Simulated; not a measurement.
# CH4Si+ (doublet): inputs that go wrong

2 inputs are run for CH4Si+ (doublet) as typed; the log has to tell whether the result can be used and what must change.

The runs use an electronic-structure code, Gaussian basis; the settings change from run to run.

23 further runs of the same task are left out: 10 that didn't finish, 13 set aside as unsound or not needed.

### 1 The system

The geometry is a PBE0/def2-TZVP stationary point (not a proven minimum) of the parent state, kept for this charge and spin.

6 atoms, charge 1, spin multiplicity 2.

Atoms are counted from 1 here; the program's logs count them from 0.

Bond lengths: Si1–C2 1.699 Å, Si1–H3 1.478 Å, Si1–H4 1.478 Å, C2–H5 1.084 Å, C2–H6 1.084 Å. Angles: C2–Si1–H3 122.7°, C2–Si1–H4 122.7°, H3–Si1–H4 114.7°, Si1–C2–H5 122.2°, Si1–C2–H6 122.2°, H5–C2–H6 115.7°.

### 2 Try 1

in.yaml reads:

```yaml
crystal:
  periodic: [false, false, false]
  atoms:
    - {symbol: Si, position_ang: [0.000000, 0.000000, 0.529889]}
    - {symbol: C, position_ang: [0.000000, 0.000000, -1.168891]}
    - {symbol: H, position_ang: [0.000000, 1.244456, 1.327628]}
    - {symbol: H, position_ang: [0.000000, -1.244456, 1.327628]}
    - {symbol: H, position_ang: [0.000000, 0.917470, -1.745809]}
    - {symbol: H, position_ang: [0.000000, -0.917470, -1.745809]}
basis:
  gaussian: {orbitals: cc-pVDZ}
total_charge: 1
magnetization: {spin_polarized: false, initial_magnetization: 1}
hamiltonian: {xc: r2scan}
correlation: {method: fic_mrcisd_q, electrons: outside_noble_gas, active_space: {window: {electrons: 3, orbitals: 3}}}
```

The run is started by

```bash
$ dft run in.yaml --threads 1 --pin off --events-out ev --progress --plain --max-ram 2393MiB
```

Output:

```text
Error: invalid value for `correlation.active_space`: it starts from restricted Hartree–Fock orbitals; set hamiltonian.xc: hf without magnetization.spin_polarized
```

It took 0.03 s on 1 thread of Arm Neoverse V1, shared host.

**Diagnosis.** The run was refused. An active space is asked on a functional's orbitals. Fix: start from Hartree-Fock.

### 3 Try 2

in.yaml reads:

```yaml
crystal:
  periodic: [false, false, false]
  atoms:
    - {symbol: Si, position_ang: [0.000000, 0.000000, 0.529889]}
    - {symbol: C, position_ang: [0.000000, 0.000000, -1.168891]}
    - {symbol: H, position_ang: [0.000000, 1.244456, 1.327628]}
    - {symbol: H, position_ang: [0.000000, -1.244456, 1.327628]}
    - {symbol: H, position_ang: [0.000000, 0.917470, -1.745809]}
    - {symbol: H, position_ang: [0.000000, -0.917470, -1.745809]}
basis:
  gaussian: {orbitals: aug-cc-pVTZ}
total_charge: 1
magnetization: {spin_polarized: false, initial_magnetization: 1}
correlation: {method: ccsdtq, electrons: all}
output: {forces: true}
```

The command is unchanged.

Output:

```text
Functional definition: HF
  name "HF"
  cite "Fock, Z. Phys. 61, 126 (1930) doi:10.1007/BF01340294"
  parent pbe
  exchange = exact_x
  correlation = 0
2177 factors; integrals over basis functions are off by at most 1.8e-7 eV
mean field evaluation 1: about -8945.1514 eV, gradient 3.0e1 eV
mean field evaluation 2: about -8945.1566 eV, gradient 3.0e1 eV
mean field evaluation 4: about -8947.5476 eV, gradient 2.4e0 eV
mean field evaluation 8: about -8947.5716 eV, gradient 1.3e-1 eV
mean field evaluation 16: about -8947.5635 eV, gradient 3.7e-1 eV
mean field -8947.57183599 eV, -328.8172000905 hartree, gradient 2.2e-6 eV, S^2 0.750000; 0 other end points of the search recorded, 0 dependent functions left out
reference -8947.57183599 eV, -328.8172000905 hartree; 12, 11 occupied and 176, 177 virtual orbitals, 2177 factors
```

Run time: 99 s. Hardware: 1 thread of Arm Neoverse V1, shared host.

What is wrong: The run was cut at its time limit. The job is too large for the time given. Cure: a smaller basis or space, or a lower level; a longer limit helps only where the log shows it near its end.

### 4 How the runs ended

```
try                       level                  ended                                                cause    time
  1       MRCISD+Q(3,3)/cc-pVDZ                refused  an active space is asked on a functional's orbitals  0.03 s
  2  CCSDTQ on ROHF/aug-cc-pVTZ  cut at its time limit              the job is too large for the time given    99 s
```

1 refused, 1 cut at its time limit.
